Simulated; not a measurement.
Question: BeTe (zinc blende, space group No. 216) is relaxed with plane-wave PAW r²SCAN. What lattice parameters of the conventional cell result?

Answer: a = 5.657 Å.

Question: Is it a metal or does it have a gap at this level?

Answer: A gap of 2.38 eV, indirect.

Measured, for comparison: gap (eV) 2.80 [temperature not stated; as given in arXiv:1807.05623] against 2.38; a (Å) 5.626 [temperature not stated; as given in Fabio Bernardini, Maria Peressi, Vincenzo Fiorentini, Physical review. B, Condensed matter (2000), arXiv:cond-mat/0007180] against 5.657. The calculation is for a static lattice.

Space group F-43m (zinc blende). The cell was relaxed with r²SCAN under the symmetry of its start; of distortions, only those at the zone centre were tested. The volume moved by 29 % from the start of the relaxation. Spin–orbit coupling is left out wherever it is not named.

Potentials: the later of the program's two PAW sets.
